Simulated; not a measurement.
Problem. Se (trigonal Se type, P3_121) is relaxed with PBEsol (plane waves, PAW). What lattice parameters of the conventional cell result?

Solution. a = 4.037 Å, c = 5.123 Å.

Problem. Give the free coordinates with the occupied sites.

Solution. In one choice of origin and axes:

```
atom  site  symmetry       x       y       z
----  ----  --------  ------  ------  ------
Se      3b       .2.  0.7512  0.7512  0.5000
```

Problem. Is it a metal or does it have a gap at this level?

Solution. A gap of 0.39 eV, indirect.

Measured, for comparison: gap (eV) 1.95 [optical gap; temperature not stated; as given in Hadeel Moustafa, Jiban Kangsabanik, Fabian Bertoldo et al., Physical Review Materials (2024), arXiv:2306.05092] against 0.39 (no spin–orbit coupling). The calculation is for a static lattice.

Symmetry was held in the PBEsol relaxation. A crystal of weakly bound chains computed without a dispersion correction: the cell and the soft elastic constants depend strongly on that. Scalar-relativistic: spin–orbit coupling is off unless named, which matters more the heavier the elements.

Potentials: the later of the program's two PAW sets.
